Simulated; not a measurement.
**SiS (singlet): correlated methods under varied settings at distance Si1–S2 = 1.764 Å**

Aim: run SiS (singlet) at one geometry under a spread of methods and options, and see what each costs and gives.

Method: the settings change from run to run; program: unnamed code, Gaussian basis.

19 further runs of the same task are left out: 2 for a known fault of the program, 14 that didn't finish, 3 set aside as unsound or not needed.

### Step 1. The geometry

The geometry derives from a PBE0/def2-TZVP stationary point (not a proven minimum). One bond is set to the value named and the two fragments are kept rigid.

2 atoms, charge 0, spin multiplicity 1.

Atoms are counted from 1 here; the program's logs count them from 0.

Bond lengths: Si1–S2 1.764 Å.

### Step 2. CASCI(2,4)/cc-pVDZ

in.yaml

```yaml
crystal:
  periodic: [false, false, false]
  atoms:
    - {symbol: Si, position_ang: [0.000000, 0.000000, 0.000000]}
    - {symbol: S, position_ang: [0.000000, 0.000000, 1.764000]}
basis:
  gaussian: {orbitals: cc-pVDZ}
correlation: {active_space: {window: {electrons: 2, orbitals: 4}, fixed_orbitals: true}}
output: {forces: true}
```

On the command line:

```
dft run in.yaml --threads 1 --pin off --events-out ev --progress --plain --max-ram 2393MiB
```

The program printed:

```text
Functional definition: HF
  name "HF"
  cite "Fock, Z. Phys. 61, 126 (1930) doi:10.1007/BF01340294"
  parent pbe
  exchange = exact_x
  correlation = 0
377 factors; integrals over basis functions are off by at most 9.8e-4 eV
mean field evaluation 1: about -18678.7338 eV, gradient 1.4e1 eV
mean field evaluation 2: about -18678.7410 eV, gradient 1.4e1 eV
mean field evaluation 4: about -18679.4636 eV, gradient 1.0e0 eV
mean field evaluation 8: about -18679.4702 eV, gradient 3.3e-4 eV
mean field -18679.47016953 eV, -686.4578673305 hartree, gradient 2.6e-6 eV, S^2 0.000000; 0 other end points of the search recorded, 0 dependent functions left out
reference -18679.47016953 eV, -686.4578673305 hartree; 15, 15 occupied and 21, 21 virtual orbitals, 377 factors
state -18679.64091920 eV, -686.4641422654 hartree
the calculation of the forces begins
Total energy: -18679.64091920 eV, -686.4641422654 hartree
Atom 0 at     0.000000     0.000000     0.000000 Å, force    -0.000000     0.000000    -8.435243 eV/Å
Atom 1 at     0.000000     0.000000     1.764000 Å, force    -0.000000     0.000000     8.435243 eV/Å
Dipole moment:     0.000000    -0.000000    -0.309670 e Å
```

Run time: 0.36 s. Hardware: 1 thread of Arm Neoverse V1, shared host.

From the report: 6 determinants; active occupations 1.97, 0.01, 0.01, 0.00.

### Step 3. CCSDT(Q)/B on UHF/6-31G

in.yaml

```yaml
crystal:
  periodic: [false, false, false]
  atoms:
    - {symbol: Si, position_ang: [0.000000, 0.000000, 0.000000]}
    - {symbol: S, position_ang: [0.000000, 0.000000, 1.764000]}
basis:
  gaussian: {orbitals: 6-31G}
magnetization: {spin_polarized: true, initial_magnetization: 0}
correlation: {method: ccsdt_q_b, electrons: outside_noble_gas}
scf: {lower_state_search: full}
```

Same command.

The program printed:

```text
Functional definition: HF
  name "HF"
  cite "Fock, Z. Phys. 61, 126 (1930) doi:10.1007/BF01340294"
  parent pbe
  exchange = exact_x
  correlation = 0
497 factors; integrals over basis functions are off by at most 3.7e-8 eV
mean field evaluation 1: about -18675.3171 eV, gradient 1.0e1 eV
mean field evaluation 2: about -18675.3221 eV, gradient 1.0e1 eV
mean field evaluation 4: about -18676.2271 eV, gradient 5.7e-1 eV
mean field evaluation 8: about -18676.2323 eV, gradient 1.4e-6 eV
mean field evaluation 16: about -18676.2323 eV, gradient 2.6e-6 eV
mean field -18676.23230501 eV, -686.3388780042 hartree, gradient 2.6e-6 eV, S^2 0.000000; 0 other end points of the search recorded, 0 dependent functions left out
10 core orbitals not correlated: weight in the atoms' cores, before any rotation towards them, 1.000 or more for the frozen orbitals, at most 0.000 for the correlated occupied ones
reference -18676.23230501 eV, -686.3388780042 hartree; 5, 5 occupied and 11, 11 virtual orbitals, 497 factors
second order -2.65475954 eV of doubles, -0.00000000 eV of singles
cycle   1  -2.72655002 eV  change   -7.2e-2 eV  update   1.1e-1
cycle   2  -2.92833946 eV  change   -2.0e-1 eV  update   5.3e-2
cycle   3  -3.05602462 eV  change   -1.3e-1 eV  update   1.9e-2
cycle   4  -3.05178297 eV  change    4.2e-3 eV  update   4.4e-3
cycle   5  -3.05090456 eV  change    8.8e-4 eV  update   1.5e-3
cycle   6  -3.05150100 eV  change   -6.0e-4 eV  update   5.0e-4
cycle   7  -3.05144845 eV  change    5.3e-5 eV  update   1.7e-4
cycle   8  -3.05133860 eV  change    1.1e-4 eV  update   5.7e-5
cycle   9  -3.05134004 eV  change   -1.4e-6 eV  update   2.0e-5
cycle  10  -3.05134410 eV  change   -4.1e-6 eV  update   6.0e-6
cycle  11  -3.05134558 eV  change   -1.5e-6 eV  update   2.0e-6
cycle  12  -3.05134625 eV  change   -6.7e-7 eV  update   5.0e-7
perturbative correction -0.00013268 eV, -0.0000048760 hartree
Total energy: -18679.28378394 eV, -686.4510177865 hartree
```

Wall time 3.5 s (1 thread of Arm Neoverse V1, shared host).

From the report: ⟨S²⟩ of the determinant 0.000 (pure singlet: 0.00); correlation -3.0515 eV; T1 0.020; largest double amplitude 0.09.

### Step 4. CASSCF(2,10)/cc-pVDZ

in.yaml

```yaml
crystal:
  periodic: [false, false, false]
  atoms:
    - {symbol: Si, position_ang: [0.000000, 0.000000, 0.000000]}
    - {symbol: S, position_ang: [0.000000, 0.000000, 1.764000]}
basis:
  gaussian: {orbitals: cc-pVDZ}
correlation: {active_space: {window: {electrons: 2, orbitals: 10}}}
```

Same command.

The program printed:

```text
Functional definition: HF
  name "HF"
  cite "Fock, Z. Phys. 61, 126 (1930) doi:10.1007/BF01340294"
  parent pbe
  exchange = exact_x
  correlation = 0
377 factors; integrals over basis functions are off by at most 9.8e-4 eV
mean field evaluation 1: about -18678.7338 eV, gradient 1.4e1 eV
mean field evaluation 2: about -18678.7410 eV, gradient 1.4e1 eV
mean field evaluation 4: about -18679.4636 eV, gradient 1.0e0 eV
mean field evaluation 8: about -18679.4702 eV, gradient 3.3e-4 eV
mean field -18679.47016953 eV, -686.4578673305 hartree, gradient 2.6e-6 eV, S^2 0.000000; 0 other end points of the search recorded, 0 dependent functions left out
reference -18679.47016953 eV, -686.4578673305 hartree; 15, 15 occupied and 21, 21 virtual orbitals, 377 factors
state -18680.39015254 eV, -686.4916760826 hartree
the orbitals are reached from a further start. From the first start the search ends at -18680.06536945 eV, -686.4797405241 hartree
Total energy: -18680.39015254 eV, -686.4916760826 hartree
```

It took 6 s on 1 thread of Arm Neoverse V1, shared host.

From the report: 100 determinants; active occupations 1.92, 0.03, 0.03, 0.01, 0.00, 0.00, 0.00, 0.00, 0.00, 0.00.

### Step 5. MP2 on UHF/6-31G*

in.yaml

```yaml
crystal:
  periodic: [false, false, false]
  atoms:
    - {symbol: Si, position_ang: [0.000000, 0.000000, 0.000000]}
    - {symbol: S, position_ang: [0.000000, 0.000000, 1.764000]}
basis:
  gaussian: {orbitals: "6-31G*"}
magnetization: {spin_polarized: true, initial_magnetization: 0}
correlation: {method: mp2, electrons: all}
```

Same command.

The program printed:

```text
Functional definition: HF
  name "HF"
  cite "Fock, Z. Phys. 61, 126 (1930) doi:10.1007/BF01340294"
  parent pbe
  exchange = exact_x
  correlation = 0
333 factors; integrals over basis functions are off by at most 1.4e-3 eV
mean field evaluation 1: about -18677.6974 eV, gradient 1.0e1 eV
mean field evaluation 2: about -18677.7352 eV, gradient 1.0e1 eV
mean field evaluation 4: about -18678.4787 eV, gradient 7.6e-1 eV
mean field evaluation 8: about -18678.4861 eV, gradient 7.1e-4 eV
mean field -18678.48614448 eV, -686.4217050771 hartree, gradient 8.0e-6 eV, S^2 0.000000; 0 other end points of the search recorded, 0 dependent functions left out
reference -18678.48614448 eV, -686.4217050771 hartree; 15, 15 occupied and 23, 23 virtual orbitals, 333 factors
second order -5.72266055 eV of doubles, -0.00000000 eV of singles
Total energy: -18684.20880503 eV, -686.6320089734 hartree
```

It took 0.27 s on 1 thread of Arm Neoverse V1, shared host.

From the report: ⟨S²⟩ of the determinant 0.000 (pure singlet: 0.00).

### Step 6. BCCD on UHF/cc-pVDZ

in.yaml, as its differences from that of step 5:

```diff
@@ -6,4 +6,5 @@
 basis:
-  gaussian: {orbitals: "6-31G*"}
+  gaussian: {orbitals: cc-pVDZ}
 magnetization: {spin_polarized: true, initial_magnetization: 0}
-correlation: {method: mp2, electrons: all}
+correlation: {method: bccd, electrons: all, diis_vectors: 12}
+output: {forces: true}
```

Same command.

The program printed:

```text
Functional definition: HF
  name "HF"
  cite "Fock, Z. Phys. 61, 126 (1930) doi:10.1007/BF01340294"
  parent pbe
  exchange = exact_x
  correlation = 0
377 factors; integrals over basis functions are off by at most 9.8e-4 eV
mean field evaluation 1: about -18678.4384 eV, gradient 9.7e0 eV
mean field evaluation 2: about -18678.6934 eV, gradient 1.0e1 eV
mean field evaluation 4: about -18679.4577 eV, gradient 7.4e-1 eV
mean field evaluation 8: about -18679.4702 eV, gradient 4.0e-3 eV
mean field evaluation 16: about -18679.4374 eV, gradient 1.9e0 eV
mean field evaluation 32: about -18677.8972 eV, gradient 5.9e0 eV
mean field -18679.47016953 eV, -686.4578673305 hartree, gradient 3.7e-6 eV, S^2 0.000000; 4 other end points of the search recorded, 0 dependent functions left out
reference -18679.47016953 eV, -686.4578673305 hartree; 15, 15 occupied and 21, 21 virtual orbitals, 377 factors
second order -5.70973628 eV of doubles, -0.00000000 eV of singles
cycle   1  -6.05689901 eV  change   -3.5e-1 eV  update   7.7e-2
cycle   2  -6.23425472 eV  change   -1.8e-1 eV  update   2.6e-2
cycle   3  -6.28136412 eV  change   -4.7e-2 eV  update   1.5e-2
cycle   4  -6.27785466 eV  change    3.5e-3 eV  update   3.4e-3
cycle   5  -6.27663650 eV  change    1.2e-3 eV  update   1.3e-3
cycle   6  -6.27644809 eV  change    1.9e-4 eV  update   3.4e-4
cycle   7  -6.27632431 eV  change    1.2e-4 eV  update   8.1e-5
cycle   8  -6.27633709 eV  change   -1.3e-5 eV  update   2.0e-5
cycle   9  -6.27633674 eV  change    3.5e-7 eV  update   5.6e-6
cycle  10  -6.27633459 eV  change    2.1e-6 eV  update   1.3e-6
cycle  11  -6.27633469 eV  change   -9.7e-8 eV  update   3.6e-7
the calculation of the forces begins
Total energy: -18685.74650421 eV, -686.6885183760 hartree
Atom 0 at     0.000000     0.000000     0.000000 Å, force     0.000000     0.000000    -9.402752 eV/Å
Atom 1 at     0.000000     0.000000     1.764000 Å, force     0.000000    -0.000000     9.402752 eV/Å
Dipole moment:    -0.000000    -0.000000    -0.195579 e Å
```

Run time: 6.5 s. Hardware: 1 thread of Arm Neoverse V1, shared host.

From the report: ⟨S²⟩ of the determinant 0.000 (pure singlet: 0.00); correlation -6.2763 eV; largest double amplitude 0.07.

### Step 7. All runs side by side

Where basis and cores are those of an earlier RCCSDTQ/cc-pVDZ run (-18685.7200 eV), and the state is the same kind, the miss against it is given.

```tsv
level	correlated	functions	energy (eV)	from RCCSDTQ (meV)	time
CASCI(2,4)/cc-pVDZ		36	-18679.6409	6079.1	0.36 s
CCSDT(Q)/B on UHF/6-31G	outside noble gas	26	-18679.2838		3.5 s
CASSCF(2,10)/cc-pVDZ		36	-18680.3902	5329.9	6 s
MP2 on UHF/6-31G*	all	38	-18684.2088		0.27 s
BCCD on UHF/cc-pVDZ	all	36	-18685.7465		6.5 s
```

### Step 8. What came out

```
quantity                       value
    runs                           5
quickest   MP2 on UHF/6-31G*, 0.27 s
 slowest  BCCD on UHF/cc-pVDZ, 6.5 s
```

In words: Total energies in different bases, with other cores or another treatment of relativity can't be set against each other. BCCD on UHF/cc-pVDZ took 24 times as long as MP2 on UHF/6-31G*; the jobs differ in more than the method. Hartree-Fock, CASSCF and CASCI lack dynamic correlation by design.
